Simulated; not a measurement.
# AlMe2(SiH3) (C2H9AlSi): a few steps of dynamics

Aim: follow AlMe2(SiH3) (C2H9AlSi) for 15 steps at constant energy (1000 K) and see how far bonds stretch and how energy moves between motion and potential.

Program: an electronic-structure code, Gaussian basis. Level of theory: PBE/6-31G* with D3(BJ) with three-body dispersion. These are calculated values, not measurements.

### 1 The relaxed structure

The structure was relaxed beforehand with PBE0-D4/def2-SVP.

13 atoms, charge 0, spin multiplicity 1.

Atoms are counted from 1 here; the program's logs count them from 0.

Bond lengths: Al1–C2 1.960 Å, Al1–C6 1.960 Å, Al1–Si10 2.466 Å, C2–H3 1.102 Å, C2–H4 1.103 Å, C2–H5 1.105 Å, C6–H7 1.105 Å, C6–H8 1.104 Å, C6–H9 1.101 Å, Si10–H11 1.503 Å, Si10–H12 1.501 Å, Si10–H13 1.503 Å. Angles: C2–Al1–C6 120.5°, C2–Al1–Si10 119.1°, C6–Al1–Si10 120.4°, Al1–C2–H3 113.1°, Al1–C2–H4 111.6°, Al1–C2–H5 110.2°, H3–C2–H4 108.2°, H3–C2–H5 107.4°, H4–C2–H5 105.9°, Al1–C6–H7 110.1°, Al1–C6–H8 110.5°, Al1–C6–H9 114.3°, H7–C6–H8 106.0°, H7–C6–H9 107.6°, H8–C6–H9 107.9°, Al1–Si10–H11 111.8°, Al1–Si10–H12 113.3°, Al1–Si10–H13 111.7° and more.

### 2 Dynamics

Input file in.yaml:

```yaml
crystal:
  periodic: [false, false, false]
  atoms:
    - {symbol: Al, position_ang: [0.087048, 0.176478, -0.007422]}
    - {symbol: C, position_ang: [2.047003, 0.170875, -0.024910]}
    - {symbol: H, position_ang: [2.481025, 1.167792, -0.204874]}
    - {symbol: H, position_ang: [2.445154, -0.520690, -0.786849]}
    - {symbol: H, position_ang: [2.436142, -0.189056, 0.944712]}
    - {symbol: C, position_ang: [-0.902279, 1.868222, -0.000224]}
    - {symbol: H, position_ang: [-0.691825, 2.434790, -0.925044]}
    - {symbol: H, position_ang: [-0.566584, 2.509624, 0.833823]}
    - {symbol: H, position_ang: [-1.994236, 1.753299, 0.079483]}
    - {symbol: Si, position_ang: [-1.117158, -1.975479, 0.018322]}
    - {symbol: H, position_ang: [-1.951749, -2.133887, 1.257749]}
    - {symbol: H, position_ang: [-0.206714, -3.166964, -0.044059]}
    - {symbol: H, position_ang: [-2.065816, -2.095014, -1.140706]}
basis:
  gaussian: {orbitals: "6-31G*"}
hamiltonian: {xc: {name: PBE}, dispersion: d3bjatm}
md: {timestep: 0.5 fs, n_steps: 15, ensemble: nve, temperature: 1000, initial_velocities: maxwell_boltzmann, seed: 330}
scf: {omitted_lower_state_checks: [starts]}
```

Run with:

```console
$ dft run in.yaml --threads 4 --pin off --events-out ev --progress --plain --max-ram 3916MiB
```

Standard output:

```text
Functional definition: PBE
  name "PBE"
  cite "Perdew, Burke & Ernzerhof, Phys. Rev. Lett. 77, 3865 (1996) doi:10.1103/PhysRevLett.77.3865"
  parent pbe
  parameter kappa = 0.804
  parameter beta = 0.06672455060314922
  exchange = pbe_x(kappa = kappa, mu = beta*pi^2/3)
  correlation = pbe_c(beta = beta)
these checks for a lower state are left out or cut short: starts
1148 factors; their error is unknown
mean field evaluation 1: about -16670.2403 eV, gradient 7.3e1 eV
mean field evaluation 2: about -16651.0619 eV, gradient 1.0e2 eV
mean field evaluation 4: about -16683.1325 eV, gradient 4.8e0 eV
mean field evaluation 8: about -16683.2213 eV, gradient 7.0e-2 eV
mean field evaluation 16: about -16683.1484 eV, gradient 4.6e-5 eV
mean field -16683.14843702 eV, -613.0943968165 hartree, gradient 4.6e-5 eV, S^2 0.000000; 0 other end points of the search recorded, 0 dependent functions left out
the calculation of the forces begins
reference -16683.14847909 eV, -613.0943983625 hartree; 24, 24 occupied and 62, 62 virtual orbitals, 1148 factors
md step     0: t =     0.00 fs  T =  1000.0 K  F+E_penalty+E_count = -16683.38279332 eV  E_kin = 1.421860 eV  conserved = -16681.96093334 eV  (24 SCF iters)
these checks for a lower state are left out or cut short: starts, cluster_reference, orbital_swaps, neighbouring_geometries, increment
1148 factors; their error is unknown
mean field -16683.12541497 eV, -613.0935507717 hartree, gradient 1.7e-5 eV, S^2 0.000000; 0 other end points of the search recorded, 0 dependent functions left out
the calculation of the forces begins
reference -16683.12545703 eV, -613.0935523174 hartree; 24, 24 occupied and 62, 62 virtual orbitals, 1148 factors
md step     1: t =     0.50 fs  T =   984.0 K  F+E_penalty+E_count = -16683.35971602 eV  E_kin = 1.399084 eV  conserved = -16681.96063161 eV  (27 SCF iters)
these checks for a lower state are left out or cut short: starts, cluster_reference, orbital_swaps, neighbouring_geometries, increment
1148 factors; their error is unknown
mean field -16683.05852905 eV, -613.0910927594 hartree, gradient 1.8e-5 eV, S^2 0.000000; 0 other end points of the search recorded, 0 dependent functions left out
the calculation of the forces begins
reference -16683.05857113 eV, -613.0910943059 hartree; 24, 24 occupied and 62, 62 virtual orbitals, 1148 factors
md step     2: t =     1.00 fs  T =   937.6 K  F+E_penalty+E_count = -16683.29278735 eV  E_kin = 1.333110 eV  conserved = -16681.95967721 eV  (27 SCF iters)
these checks for a lower state are left out or cut short: starts, cluster_reference, orbital_swaps, neighbouring_geometries, increment
1148 factors; their error is unknown
mean field evaluation 32: about -16683.0265 eV, gradient 1.4e0 eV
mean field -16682.96279519 eV, -613.0875746051 hartree, gradient 2.0e-5 eV, S^2 0.000000; 0 other end points of the search recorded, 0 dependent functions left out
the calculation of the forces begins
reference -16682.96283733 eV, -613.0875761534 hartree; 24, 24 occupied and 62, 62 virtual orbitals, 1148 factors
md step     3: t =     1.50 fs  T =   871.1 K  F+E_penalty+E_count = -16683.19702107 eV  E_kin = 1.238641 eV  conserved = -16681.95838011 eV  (26 SCF iters)
these checks for a lower state are left out or cut short: starts, cluster_reference, orbital_swaps, neighbouring_geometries, increment
1148 factors; their error is unknown
mean field -16682.85847855 eV, -613.0837410392 hartree, gradient 2.1e-5 eV, S^2 0.000000; 0 other end points of the search recorded, 0 dependent functions left out
the calculation of the forces begins
reference -16682.85852075 eV, -613.0837425899 hartree; 24, 24 occupied and 62, 62 virtual orbitals, 1148 factors
md step     4: t =     2.00 fs  T =   798.6 K  F+E_penalty+E_count = -16683.09267826 eV  E_kin = 1.135497 eV  conserved = -16681.95718102 eV  (27 SCF iters)
these checks for a lower state are left out or cut short: starts, cluster_reference, orbital_swaps, neighbouring_geometries, increment
1148 factors; their error is unknown
mean field -16682.76437364 eV, -613.0802827473 hartree, gradient 2.1e-5 eV, S^2 0.000000; 0 other end points of the search recorded, 0 dependent functions left out
the calculation of the forces begins
reference -16682.76441590 eV, -613.0802843006 hartree; 24, 24 occupied and 62, 62 virtual orbitals, 1148 factors
md step     5: t =     2.50 fs  T =   732.9 K  F+E_penalty+E_count = -16682.99854763 eV  E_kin = 1.042089 eV  conserved = -16681.95645861 eV  (27 SCF iters)
these checks for a lower state are left out or cut short: starts, cluster_reference, orbital_swaps, neighbouring_geometries, increment
1148 factors; their error is unknown
mean field -16682.69205701 eV, -613.0776251603 hartree, gradient 2.2e-5 eV, S^2 0.000000; 0 other end points of the search recorded, 0 dependent functions left out
the calculation of the forces begins
reference -16682.69209934 eV, -613.0776267161 hartree; 24, 24 occupied and 62, 62 virtual orbitals, 1148 factors
md step     6: t =     3.00 fs  T =   682.1 K  F+E_penalty+E_count = -16682.92619900 eV  E_kin = 0.969853 eV  conserved = -16681.95634587 eV  (27 SCF iters)
these checks for a lower state are left out or cut short: starts, cluster_reference, orbital_swaps, neighbouring_geometries, increment
1148 factors; their error is unknown
mean field evaluation 64: about -16682.6437 eV, gradient 8.1e-4 eV
mean field -16682.64373454 eV, -613.0758493422 hartree, gradient 2.2e-5 eV, S^2 0.000000; 0 other end points of the search recorded, 0 dependent functions left out
the calculation of the forces begins
reference -16682.64377693 eV, -613.0758509003 hartree; 24, 24 occupied and 62, 62 virtual orbitals, 1148 factors
md step     7: t =     3.50 fs  T =   647.8 K  F+E_penalty+E_count = -16682.87783217 eV  E_kin = 0.921124 eV  conserved = -16681.95670791 eV  (27 SCF iters)
these checks for a lower state are left out or cut short: starts, cluster_reference, orbital_swaps, neighbouring_geometries, increment
1148 factors; their error is unknown
mean field -16682.61412505 eV, -613.0747612136 hartree, gradient 2.1e-5 eV, S^2 0.000000; 0 other end points of the search recorded, 0 dependent functions left out
the calculation of the forces begins
reference -16682.61416750 eV, -613.0747627737 hartree; 24, 24 occupied and 62, 62 virtual orbitals, 1148 factors
md step     8: t =     4.00 fs  T =   626.6 K  F+E_penalty+E_count = -16682.84816262 eV  E_kin = 0.890895 eV  conserved = -16681.95726788 eV  (27 SCF iters)
these checks for a lower state are left out or cut short: starts, cluster_reference, orbital_swaps, neighbouring_geometries, increment
1148 factors; their error is unknown
mean field -16682.59457312 eV, -613.0740426933 hartree, gradient 2.1e-5 eV, S^2 0.000000; 0 other end points of the search recorded, 0 dependent functions left out
the calculation of the forces begins
reference -16682.59461561 eV, -613.0740442550 hartree; 24, 24 occupied and 62, 62 virtual orbitals, 1148 factors
md step     9: t =     4.50 fs  T =   612.4 K  F+E_penalty+E_count = -16682.82853583 eV  E_kin = 0.870760 eV  conserved = -16681.95777550 eV  (27 SCF iters)
these checks for a lower state are left out or cut short: starts, cluster_reference, orbital_swaps, neighbouring_geometries, increment
1148 factors; their error is unknown
mean field -16682.57693448 eV, -613.0733944852 hartree, gradient 2.2e-5 eV, S^2 0.000000; 0 other end points of the search recorded, 0 dependent functions left out
the calculation of the forces begins
reference -16682.57697701 eV, -613.0733960483 hartree; 24, 24 occupied and 62, 62 virtual orbitals, 1148 factors
md step    10: t =     5.00 fs  T =   599.7 K  F+E_penalty+E_count = -16682.81081322 eV  E_kin = 0.852717 eV  conserved = -16681.95809600 eV  (27 SCF iters)
these checks for a lower state are left out or cut short: starts, cluster_reference, orbital_swaps, neighbouring_geometries, increment
1148 factors; their error is unknown
mean field -16682.55584709 eV, -613.0726195379 hartree, gradient 2.2e-5 eV, S^2 0.000000; 0 other end points of the search recorded, 0 dependent functions left out
the calculation of the forces begins
reference -16682.55588965 eV, -613.0726211021 hartree; 24, 24 occupied and 62, 62 virtual orbitals, 1148 factors
md step    11: t =     5.50 fs  T =   584.8 K  F+E_penalty+E_count = -16682.78964213 eV  E_kin = 0.831445 eV  conserved = -16681.95819683 eV  (27 SCF iters)
these checks for a lower state are left out or cut short: starts, cluster_reference, orbital_swaps, neighbouring_geometries, increment
1148 factors; their error is unknown
mean field evaluation 96: about -16682.6043 eV, gradient 4.4e-3 eV
mean field -16682.52942979 eV, -613.0716487201 hartree, gradient 2.2e-5 eV, S^2 0.000000; 0 other end points of the search recorded, 0 dependent functions left out
the calculation of the forces begins
reference -16682.52947237 eV, -613.0716502850 hartree; 24, 24 occupied and 62, 62 virtual orbitals, 1148 factors
md step    12: t =     6.00 fs  T =   566.2 K  F+E_penalty+E_count = -16682.76315214 eV  E_kin = 0.805056 eV  conserved = -16681.95809597 eV  (27 SCF iters)
these checks for a lower state are left out or cut short: starts, cluster_reference, orbital_swaps, neighbouring_geometries, increment
1148 factors; their error is unknown
mean field -16682.49911025 eV, -613.0705344975 hartree, gradient 2.2e-5 eV, S^2 0.000000; 0 other end points of the search recorded, 0 dependent functions left out
the calculation of the forces begins
reference -16682.49915283 eV, -613.0705360626 hartree; 24, 24 occupied and 62, 62 virtual orbitals, 1148 factors
md step    13: t =     6.50 fs  T =   545.0 K  F+E_penalty+E_count = -16682.73278029 eV  E_kin = 0.774953 eV  conserved = -16681.95782697 eV  (27 SCF iters)
these checks for a lower state are left out or cut short: starts, cluster_reference, orbital_swaps, neighbouring_geometries, increment
1148 factors; their error is unknown
mean field -16682.46910649 eV, -613.0694318797 hartree, gradient 2.3e-5 eV, S^2 0.000000; 0 other end points of the search recorded, 0 dependent functions left out
the calculation of the forces begins
reference -16682.46914907 eV, -613.0694334446 hartree; 24, 24 occupied and 62, 62 virtual orbitals, 1148 factors
md step    14: t =     7.00 fs  T =   524.2 K  F+E_penalty+E_count = -16682.70275040 eV  E_kin = 0.745313 eV  conserved = -16681.95743692 eV  (27 SCF iters)
these checks for a lower state are left out or cut short: starts, cluster_reference, orbital_swaps, neighbouring_geometries, increment
1148 factors; their error is unknown
mean field -16682.44557981 eV, -613.0685672904 hartree, gradient 2.4e-5 eV, S^2 0.000000; 0 other end points of the search recorded, 0 dependent functions left out
the calculation of the forces begins
reference -16682.44562238 eV, -613.0685688545 hartree; 24, 24 occupied and 62, 62 virtual orbitals, 1148 factors
these checks for a lower state are left out or cut short: starts
1148 factors; their error is unknown
mean field -16682.44557981 eV, -613.0685672904 hartree, gradient 2.4e-5 eV, S^2 0.000000; 0 other end points of the search recorded, 0 dependent functions left out
the calculation of the forces begins
reference -16682.44562238 eV, -613.0685688545 hartree; 24, 24 occupied and 62, 62 virtual orbitals, 1148 factors
md step    15: t =     7.50 fs  T =   507.9 K  F+E_penalty+E_count = -16682.67922534 eV  E_kin = 0.722209 eV  conserved = -16681.95701604 eV  (11 SCF iters)
Total energy: -16682.67926790 eV, -613.0771551692 hartree
Atom 0 at     0.065172     0.180042    -0.052625 Å, force     0.963532    -0.363262    -0.111705 eV/Å
Atom 1 at     2.084243     0.136323    -0.032960 Å, force    -0.433947     0.764480     3.063947 eV/Å
Atom 2 at     2.522601     1.125885     0.200323 Å, force    -0.229779     0.453335    -0.657668 eV/Å
Atom 3 at     2.677708    -0.293481    -0.811258 Å, force     0.437968    -0.744887    -0.722162 eV/Å
Atom 4 at     2.378278    -0.306673     1.009346 Å, force    -0.476650    -0.292421    -1.560022 eV/Å
Atom 5 at    -0.952251     1.823611    -0.013818 Å, force     2.871170     1.610749     0.363886 eV/Å
Atom 6 at    -0.442839     2.548881    -0.768004 Å, force    -1.459090    -0.917996     0.512113 eV/Å
Atom 7 at    -0.519202     2.309498     0.932796 Å, force    -0.737154    -0.476342    -0.453071 eV/Å
Atom 8 at    -2.022952     1.758806     0.066771 Å, force    -0.724244     0.381063    -0.346066 eV/Å
Atom 9 at    -1.105627    -1.930222     0.040550 Å, force    -0.413035    -2.077023     0.486141 eV/Å
Atom 10 at    -1.822550    -2.471684     1.305017 Å, force     0.029285     0.811547    -0.265380 eV/Å
Atom 11 at    -0.295163    -3.261232    -0.033192 Å, force    -0.008273     0.773762    -0.424356 eV/Å
Atom 12 at    -2.174489    -2.063187    -1.038997 Å, force     0.180218     0.076997     0.114344 eV/Å
Dipole moment:     0.211399     0.476363     0.020334 e Å
Checks for a lower state left out: starts
```

Run time: 15 s. Hardware: 4 threads of Arm Neoverse V1, shared host.

### 3 Frames and traces

Step by step, with energies from the first frame:

```csv
time (fs),T (K),potential (meV),conserved (meV),C2–H5 (Å)
0.0,1000,0.0,0.00,1.105
0.5,984,23.1,0.30,1.091
1.0,938,90.0,1.26,1.079
1.5,871,185.8,2.55,1.069
2.0,799,290.1,3.75,1.063
2.5,733,384.2,4.47,1.061
3.0,682,456.6,4.59,1.064
3.5,648,505.0,4.22,1.071
4.0,627,534.6,3.67,1.082
4.5,612,554.3,3.16,1.095
5.0,600,572.0,2.84,1.110
5.5,585,593.2,2.74,1.125
6.0,566,619.6,2.84,1.140
6.5,545,650.0,3.11,1.153
7.0,524,680.0,3.50,1.163
7.5,508,703.6,3.92,1.170
```

Positions (Å) and forces (eV/Å) at 7.5 fs:

```xyz
13

Al    0.065    0.180   -0.053    0.964   -0.363   -0.112
C     2.084    0.136   -0.033   -0.434    0.764    3.064
H     2.523    1.126    0.200   -0.230    0.453   -0.658
H     2.678   -0.293   -0.811    0.438   -0.745   -0.722
H     2.378   -0.307    1.009   -0.477   -0.292   -1.560
C    -0.952    1.824   -0.014    2.871    1.611    0.364
H    -0.443    2.549   -0.768   -1.459   -0.918    0.512
H    -0.519    2.309    0.933   -0.737   -0.476   -0.453
H    -2.023    1.759    0.067   -0.724    0.381   -0.346
Si   -1.106   -1.930    0.041   -0.413   -2.077    0.486
H    -1.823   -2.472    1.305    0.029    0.812   -0.265
H    -0.295   -3.261   -0.033   -0.008    0.774   -0.424
H    -2.174   -2.063   -1.039    0.180    0.077    0.114
```

### 4 What came out

```
                              quantity                          value
                                length             15 steps of 0.5 fs
     temperature, first and last frame                    1000, 508 K
              temperature, second half  mean 571 K, from 508 to 627 K
                swing of the potential                        704 meV
largest change of the conserved energy                       4.59 meV
                        range of C2–H5               1.061 to 1.170 Å
```

In words: The conserved energy moves by 4.59 meV, 0.7 % of the potential's swing, so the step is short enough for this stretch. C2–H5 swings as far as any bond, by 0.11 Å; no bond breaks. A run of 8 fs gives no averages.
